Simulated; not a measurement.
ZrMo₂ (cubic Laves (MgCu2 type), Fd-3m), PBE in a plane-wave PAW code, all energies at zero smearing, with the estimated change up to a 700 eV cutoff added, with one set of potentials and settings (totals compare only within such a set). Cell of 6 atoms (2 Zr, 4 Mo): -28192.585 eV.

```json
[
 {"element": "Zr", "reference phase": "P6_3/mmc, 2 atoms in the cell", "E (eV/atom)": "-4183.8362"},
 {"element": "Mo", "reference phase": "Im-3m, 1 atoms in the cell", "E (eV/atom)": "-4956.0212"}
]
```

Formation energy per atom, worked out: (-28192.585 − 2×(-4183.8362) − 4×(-4956.0212))/6 = -0.138 eV/atom (-13 kJ per mol of atoms), at 0 K, without zero-point energy or fitted corrections.

Measured, for comparison: ΔH_f (eV/atom) -0.06 [room temperature; 298 K; as given in Amanda Wang, Ryan Kingsbury, Matthew McDermott et al., Scientific Reports (2021), doi:10.1038/s41598-021-94550-5] against -0.14. The calculation is for a static lattice.

The first step of the workflow began from a Materials Project structure, measured or hypothetical; the Crystallography Open Database files this formula in space group No. 227, but the cells were not matched. Whether it is the stable phase at ambient conditions was not checked. Symmetry was held in the PBE relaxation; of distortions, only those at the zone centre were tested. The run is not spin-polarised. The references are the lowest solids computed at this level, not always the standard phases.

Potentials: the later of the program's two PAW sets.
